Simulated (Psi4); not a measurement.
**CH6Si (methylsilane): wB97X/def2-TZVP**

Aim: the energy change on altering one bond length of CH6Si (methylsilane) at wB97X/def2-TZVP, from 2 runs. 

The results are computed with Psi4 1.11.

2 further runs of the same task are left out: 2 set aside as unsound or not needed.

**What was measured.**

NIST CCCBDB quotes, for the gas: dipole moment 0.74 D.

The results are compared with them further down.

## 1. Starting point

CH6Si has 8 atoms, charge 0, and is taken as a singlet. SMILES: `C[SiH3]`. The shape is that of a PBE0-D4/def2-TZVP optimisation.

Bond lengths: C1–Si2 1.871 Å, C1–H3 1.092 Å, C1–H4 1.092 Å, C1–H5 1.092 Å, Si2–H6 1.488 Å, Si2–H7 1.488 Å, Si2–H8 1.488 Å. Some angles: C1–Si2–H6 110.7°, C1–Si2–H7 110.7°, C1–Si2–H8 110.7°, Si2–C1–H3 110.8°, Si2–C1–H4 110.8°, Si2–C1–H5 110.8°, H6–Si2–H7 108.2°, H6–Si2–H8 108.2°, H7–Si2–H8 108.2°, H3–C1–H4 108.1°.

## 2. Energy and gradient at wB97X/def2-TZVP

Contents of ch6si.xyz:

```xyz
8
CH6Si
C     -0.181500     0.239740    -0.940300
Si     0.162420    -0.214550     0.841500
H     -1.240470     0.112510    -1.175580
H      0.395470    -0.391420    -1.619800
H      0.086600     1.280720    -1.133860
H     -0.624960     0.646220     1.765390
H      1.605560    -0.040010     1.159870
H     -0.203110    -1.633210     1.102780
```

Contents of run.py:

```python
import psi4

psi4.set_memory(2200000000)
psi4.set_num_threads(1)
psi4.set_output_file('output.dat', False)

with open('ch6si.xyz') as f:
    atoms = ''.join(f.readlines()[2:])
molecule = psi4.geometry('0 1\n' + atoms + 'symmetry c1')

psi4.set_options({
    'basis': 'def2-TZVP',
    'reference': 'rks',
    'puream': True,
    'e_convergence': 1e-09,
    'd_convergence': 1e-08,
    'scf_type': 'pk',
    'dft_radial_points': 99,
    'dft_spherical_points': 590,
})

e = psi4.gradient('wb97x')
print('gradient / Eh bohr^-1')
print(e.np.round(6))
```

Launch:

```
$ python run.py
```

output.dat:

```text
[...]
  Running in c1 symmetry.
[...]
  Nuclear repulsion =   62.848655984179004
[...]
  Multiplicity = 1
[...]
  Nalpha       = 13
  Nbeta        = 13
[...]
    Number of basis functions: 104
[...]
   @RKS iter   1:  -331.08322728269502   -4.81104e-01   5.16311e-03 DIIS/ADIIS
[...]
   @RKS iter  10:  -331.21461066893744   -9.43601e-12   4.22794e-09 DIIS
[...]
    Orbital Energies [Eh]
    ---------------------
    Doubly Occupied:
       1A    -66.101022     2A    -10.243709     3A     -5.364134
       4A     -3.719434     5A     -3.719434     6A     -3.718784
       7A     -0.833045     8A     -0.640426     9A     -0.522544
      10A     -0.522543    11A     -0.434991    12A     -0.434991
      13A     -0.428970
[...]
  @RKS Final Energy:  -331.21461066893744
   => Energetics <=
    Nuclear Repulsion Energy =             62.8486559841790040
    One-Electron Energy =                -580.8126430852457815
    Two-Electron Energy =                 207.5207994976034342
    DFT Exchange-Correlation Energy =     -20.7714230654740852
    Empirical Dispersion Energy =           0.0000000000000000
    VV10 Nonlocal Energy =                  0.0000000000000000
    Total Energy =                       -331.2146106689374392
[...]
 Multipole Moments:
 ------------------------------------------------------------------------------------
     Multipole            Electronic (a.u.)      Nuclear  (a.u.)        Total (a.u.)
 ------------------------------------------------------------------------------------
 L = 1.  Multiply by 2.5417464519 to convert [e a0] to [Debye]
 Dipole X            :          0.2128051           -0.2712066           -0.0584016
 Dipole Y            :         -0.2811503            0.3582950            0.0771447
 Dipole Z            :          1.1027414           -1.4052898           -0.3025484
 Magnitude           :                                                    0.3176438
[...]
  -Total Gradient:
     Atom            X                  Y                   Z
    ------   -----------------  -----------------  -----------------
       1       -0.000070893039     0.000083637635    -0.000337396082
       2       -0.000173350790     0.000227982333    -0.000892547145
       3       -0.000683209896    -0.000125135024     0.000003309197
       4        0.000422925957    -0.000471476738    -0.000297191370
       5        0.000214590420     0.000668498190     0.000034581589
       6       -0.000688171599     0.000748984821     0.000888807239
       7        0.001298535601     0.000139266442     0.000349928859
       8       -0.000312601644    -0.001280981285     0.000298402841
[...]
```

Standard output:

```text
gradient / Eh bohr^-1
[[-7.100e-05  8.400e-05 -3.370e-04]
 [-1.730e-04  2.280e-04 -8.930e-04]
 [-6.830e-04 -1.250e-04  3.000e-06]
 [ 4.230e-04 -4.710e-04 -2.970e-04]
 [ 2.150e-04  6.680e-04  3.500e-05]
 [-6.880e-04  7.490e-04  8.890e-04]
 [ 1.299e-03  1.390e-04  3.500e-04]
 [-3.130e-04 -1.281e-03  2.980e-04]]
```

Wall time 70 s (1 thread of AMD EPYC 7R43 (Zen 3), shared host); peak memory 1.2 GiB.

## 3. The distorted shape at the same level

Contents of input.json:

```json
{
 "schema_name": "qcschema_input",
 "schema_version": 1,
 "molecule": {
  "schema_name": "qcschema_molecule",
  "schema_version": 2,
  "symbols": ["C", "Si", "H", "H", "H", "H", "H", "H"],
  "geometry": [-0.86290375, 1.13981288, -4.47053265, 0.30692932, -0.40544074, 1.59020453, -2.86406702, 0.89938302, -4.91514741, 0.22741153, -0.05290666, -5.75460155, -0.35626818, 3.10697998, -4.83630804, -1.18100324, 1.22117882, 3.3361036, 3.03406868, -0.07560794, 2.19183664, -0.38382227, -3.0863196, 2.08395218],
  "molecular_charge": 0,
  "molecular_multiplicity": 1,
  "fix_symmetry": "c1",
  "fix_com": true,
  "fix_orientation": true
 },
 "driver": "gradient",
 "model": {
  "method": "wb97x",
  "basis": "def2-TZVP"
 },
 "keywords": {
  "puream": true,
  "e_convergence": 1e-09,
  "d_convergence": 1e-08,
  "scf_type": "pk",
  "dft_radial_points": 99,
  "dft_spherical_points": 590,
  "scf_properties": ["DIPOLE", "WIBERG_LOWDIN_INDICES", "MAYER_INDICES"]
 }
}
```

Launch:

```
$ psi4 --qcschema input.json -n 1 --memory 2200MB
```

stdout:

```text
[...]
  Running in c1 symmetry.
[...]
  Nuclear repulsion =   47.463556483744910
[...]
  Multiplicity = 1
[...]
  Nalpha       = 13
  Nbeta        = 13
[...]
    Number of basis functions: 104
[...]
   @RKS iter   1:  -330.79350078643404   -7.86238e-01   6.26794e-03 DIIS/ADIIS
[...]
   @RKS iter  11:  -331.05225181893405   -6.53699e-12   5.11753e-09 DIIS
[...]
    Orbital Energies [Eh]
    ---------------------
    Doubly Occupied:
       1A    -66.156716     2A    -10.275000     3A     -5.414315
       4A     -3.771993     5A     -3.768237     6A     -3.768237
       7A     -0.793310     8A     -0.664284     9A     -0.497327
      10A     -0.497325    11A     -0.466535    12A     -0.466534
      13A     -0.308029
[...]
  @RKS Final Energy:  -331.05225181893405
   => Energetics <=
    Nuclear Repulsion Energy =             47.4635564837449095
    One-Electron Energy =                -549.4784207444766935
    Two-Electron Energy =                 191.5852110212906041
    DFT Exchange-Correlation Energy =     -20.6225985794928910
    Empirical Dispersion Energy =           0.0000000000000000
    VV10 Nonlocal Energy =                  0.0000000000000000
    Total Energy =                       -331.0522518189340531
[...]
 Multipole Moments:
 ------------------------------------------------------------------------------------
     Multipole            Electronic (a.u.)      Nuclear  (a.u.)        Total (a.u.)
 ------------------------------------------------------------------------------------
 L = 1.  Multiply by 2.5417464519 to convert [e a0] to [Debye]
 Dipole X            :          2.4486999           -2.4040925            0.0446074
 Dipole Y            :         -3.2343297            3.1754145           -0.0589151
 Dipole Z            :         12.6855833          -12.4544971            0.2310862
 Magnitude           :                                                    0.2426142
[...]
  -Total Gradient:
     Atom            X                  Y                   Z
    ------   -----------------  -----------------  -----------------
       1       -0.000460494355     0.000599075494    -0.002354223575
       2        0.004917035137    -0.006496422905     0.025481630017
       3       -0.000050447536     0.004181482541    -0.014411721156
       4       -0.004455243858     0.005533671486    -0.013216311358
       5       -0.003623296111     0.001039075168    -0.014519210263
       6        0.000431641576    -0.000729632548     0.006692283995
       7        0.002419820012    -0.001340549513     0.006152935275
       8        0.000806755123    -0.002761450658     0.006101654608
[...]
```

The result, in JSON:

```text
{
 "driver": "gradient",
 "model": {
  "method": "wb97x",
  "basis": "def2-TZVP"
 },
 "success": true,
 "return_result": [-0.0004604943553589008, 0.0005990754941417181, -0.0023542235749288987, 0.004917035136694668, -0.006496422904693797, 0.025481630017442067, -5.044753579375172e-05, 0.0041814825406436655, -0.014411721155633259, -0.004455243857651406, 0.005533671486340638, -0.013216311357945557, -0.0036232961105474096, 0.0010390751683735933, -0.01451921026292197, 0.0004316415764068701, -0.0007296325481371685, 0.0066922839945543, 0.0024198200116787305, -0.0013405495126971936, 0.006152935274896156, 0.0008067551226451537, -0.002761450657726719, 0.006101654607885799],
 "properties": {
  "calcinfo_nbasis": 104,
  "calcinfo_nmo": 104,
  "calcinfo_nalpha": 13,
  "calcinfo_nbeta": 13,
  "calcinfo_natom": 8,
  "nuclear_repulsion_energy": 47.46355648374491,
  "return_energy": -331.05225181893405,
  "return_gradient": [-0.0004604943553589008, 0.0005990754941417181, -0.0023542235749288987, 0.004917035136694668, -0.006496422904693797, 0.025481630017442067, -5.044753579375172e-05, 0.0041814825406436655, -0.014411721155633259, -0.004455243857651406, 0.005533671486340638, -0.013216311357945557, -0.0036232961105474096, 0.0010390751683735933, -0.01451921026292197, 0.0004316415764068701, -0.0007296325481371685, 0.0066922839945543, 0.0024198200116787305, -0.0013405495126971936, 0.006152935274896156, 0.0008067551226451537, -0.002761450657726719, 0.006101654607885799],
  "scf_one_electron_energy": -549.4784207444767,
  "scf_two_electron_energy": 191.5852110212906,
  "scf_xc_energy": -20.62259857949289,
  "scf_dipole_moment": [0.0446074243204011, -0.058915117729053, 0.23108624693691837],
  "scf_total_energy": -331.05225181893405,
  "scf_total_gradient": [-0.0004604943553589008, 0.0005990754941417181, -0.0023542235749288987, 0.004917035136694668, -0.006496422904693797, 0.025481630017442067, -5.044753579375172e-05, 0.0041814825406436655, -0.014411721155633259, -0.004455243857651406, 0.005533671486340638, -0.013216311357945557, -0.0036232961105474096, 0.0010390751683735933, -0.01451921026292197, 0.0004316415764068701, -0.0007296325481371685, 0.0066922839945543, 0.0024198200116787305, -0.0013405495126971936, 0.006152935274896156, 0.0008067551226451537, -0.002761450657726719, 0.006101654607885799],
  "scf_iterations": 11
 }
}
```

Wall time 65 s (1 thread of AMD EPYC 7R43 (Zen 3), shared host); peak memory 1.1 GiB.

## 4. Results

Level: wB97X/def2-TZVP.

```
                                                          quantity          value
                                         first shape: total energy  -331.21461 Eh
                                        first shape: dipole moment         0.81 D
                                          first shape: HOMO energy      -11.67 eV
                                          first shape: LUMO energy        2.64 eV
                                        first shape: HOMO–LUMO gap       14.32 eV
                             first shape: largest force on an atom     0.070 eV/Å
                                     distorted shape: total energy  -331.05225 Eh
                                    distorted shape: dipole moment         0.62 D
                                      distorted shape: HOMO energy       -8.38 eV
                                      distorted shape: LUMO energy       -1.14 eV
                                    distorted shape: HOMO–LUMO gap        7.24 eV
                         distorted shape: largest force on an atom     1.376 eV/Å
energy change with the C1–Si2 bond stretched from 1.871 to 3.367 Å       4.418 eV
```

**Reading.** With the C1–Si2 bond stretched from 1.871 to 3.367 Å the energy rises by 4.42 eV (426 kJ/mol). The first shape isn't relaxed at this level, so the change isn't measured from a minimum. A restricted reference can't describe the breaking bond well at this length. Experiment gives 0.74 D for the dipole moment (NIST CCCBDB), so the computed value is 0.07 D (9 %) too high.
